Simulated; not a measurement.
Rock-salt ScN was calculated with HSE06-D3(BJ) (PAW).

Numerical settings: plane-wave cutoff 460 eV, 10×10×10 k mesh, Fermi–Dirac smearing 0.01 eV, scalar-relativistic PAW data made under PBE.

A third-order Birch–Murnaghan fit to the energies gives V0 = 10.950 Å³/atom, B0 = 231 GPa, B′ = 4.0.

| V (Å³/atom) | P (GPa) |
|---|---|
| 10.381 | (withheld) |
| 10.654 | (withheld) |
| 10.927 | 0.47 |
| 11.188 | -4.78 |
| 11.473 | (withheld) |

### Question
Estimate the withheld pressures from this fit; the answers are the runs' own values.

### Answer

- 10.381, P (GPa): 13.75
- 10.654, P (GPa): 6.69
- 11.473, P (GPa): -9.84

The formula P = (3/2) B0 (x^(7/3) − x^(5/3)) [1 + (3/4)(B′ − 4)(x^(2/3) − 1)] with x = V0/V meets the computed pressures within 0.04 GPa when these rounded values are put in.

Measured, for comparison: equilibrium volume per atom 11.40 Å³/atom (room temperature, not corrected to a static lattice; as tabulated in Ekuma et al. (2012), arXiv:1206.4277). Computed (rounded) less measured: equilibrium volume per atom -3.9 %.

The computed numbers hold no vibrational or temperature effects.
